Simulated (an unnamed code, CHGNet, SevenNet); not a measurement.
## Rock-salt LiH, elastic constant C12

Reference value: 17 GPa (measured, temperature not stated, not corrected to a static lattice, sources range from 15.6 to 17.0; as tabulated in Oses et al. (2018), arXiv:1811.08464).

```
level (code)              value (GPa)  cell (Å³/atom)  difference (%)
------------------------  -----------  --------------  --------------
CHGNet 0.3.0 (CHGNet)            39.2            8.01            +131
SevenNet-0 (SevenNet)            10.8            8.05             -36
SevenNet-l3i5 (SevenNet)          8.9            8.05             -48
LDA (unnamed code)                     10.2            7.46             -40
PBE (unnamed code)                     12.9            8.04             -24
PBEsol (unnamed code)                  10.4            7.88             -39
r²SCAN (unnamed code)                  12.6            8.03             -26
PBE0 (unnamed code)                    12.6            7.94             -26
```

The reference's temperature isn't stated, so close values are not ranked against it. Off by more than 25 % (a bound picked here): CHGNet 0.3.0 (+131 %), SevenNet-0 (-36 %), SevenNet-l3i5 (-48 %), LDA (-40 %), PBEsol (-39 %), r²SCAN (-26 %), PBE0 (-26 %).

The measured value isn't corrected to a static lattice, so vibrations enter the comparison.  Each level is taken at its own relaxed cell. Cutoffs differ between the levels. The unnamed code's density-functional and Hartree–Fock values are scalar-relativistic unless marked +SOC, with PAW data made under PBE.

Machine-learned potentials (CHGNet 0.3.0, SevenNet-0, SevenNet-l3i5) are trained on DFT data, which may include these solids.

Differences are worked out from the printed values.

The unnamed code is a first-principles code.
